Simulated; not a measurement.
Problem. CuI (zinc blende, space group No. 216) is relaxed with DFT-PBE with PAW potentials. What lattice parameters of the conventional cell result?

Solution. a = 6.078 Å.

Problem. Is it a metal or does it have a gap at this level?

Solution. A gap of 1.10 eV, direct.

Measured, for comparison: gap (eV) 3.12 [temperature not stated; as given in arXiv:2211.14644] against 1.10 (0.94 with spin–orbit coupling); a (Å) 6.053 [temperature not stated; as given in arXiv:2305.18931] against 6.078. The calculation is for a static lattice.

Space group F-43m (zinc blende). Symmetry was held in the PBE relaxation. No spin polarisation was allowed. Scalar-relativistic: spin–orbit coupling is off unless named, which matters more the heavier the elements.

Potentials: the earlier of the program's two PAW sets.
